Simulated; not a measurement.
## Property card for TiSi₂

TiSi2:
Space group Fddd, origin choice 1 (No. 70); a = 4.7758 Å, b = 8.2281 Å, c = 8.5313 Å, α = 90.00°, β = 90.00°, γ = 90.00°

```
atom  site  symmetry       x       y       z
----  ----  --------  ------  ------  ------
Ti      8b       222  0.5000  0.5000  0.5000
Si     16f       .2.  0.0000  0.1620  0.0000
```
(The calculation used a cell of 6 atoms; values per cell refer to that cell.)

Space group Fddd (No. 70); conventional cell a = 4.776 Å, b = 8.228 Å, c = 8.531 Å, α = 90.00°, β = 90.00°, γ = 90.00°.

Method: r²SCAN in a plane-wave PAW code. Structure relaxed to zero pressure with the same functional. Other levels are named where they apply.

### Cell and energy

```
Property                                                       Value
-----------------------------------------------------  -------------
Volume per atom                                             13.97 Å³
Density                                                   4.12 g/cm³
Formation energy from the elements (no fitted shifts)  -0.52 eV/atom
```

### Electronic structure

```
Item                                                                         Value
------------------------------------  --------------------------------------------
Electronic character                                             metallic (no gap)
Density of states at the Fermi level  0.36 states/eV per atom (mean over ±0.08 eV)
```

### Mechanics

```
Property                             Result
----------------------------------  -------
Bulk modulus (Birch–Murnaghan fit)  147 GPa
Pressure derivative B′                  4.4
```

### Phonons

```
Quantity                                       Result
-----------------------------  ----------------------
Highest zone-centre frequency                438 cm⁻¹
Zone-centre stability          no imaginary mode at Γ
```

### Charges

```
Property                      Value
-------------  --------------------
Bader charges  Ti +1.25, Si -0.63 e
```

Measured values beside these (the calculation is for a static lattice, so differences also hold thermal and zero-point effects unless the basis says static lattice):

| quantity | measured | r²SCAN | basis and source |
|---|---|---|---|
| ΔH_f (eV/atom) | -0.59 | -0.52 | room temperature; 298 K; as given in Amanda Wang, Ryan Kingsbury, Matthew McDermott et al., Scientific Reports (2021), doi:10.1038/s41598-021-94550-5 |

The cell was relaxed with r²SCAN under the symmetry of its start. The run is not spin-polarised. As this level gives no gap, phonon frequencies hold no LO–TO term and depend on the k-mesh and smearing (Fermi–Dirac, 0.1 eV here). The references are the lowest solids computed at this level, not always the standard phases.

Potentials: the earlier of the program's two PAW sets. The files were generated under PBE; for other functionals the program regenerates the frozen cores, and for LDA and PBEsol the local potential too.
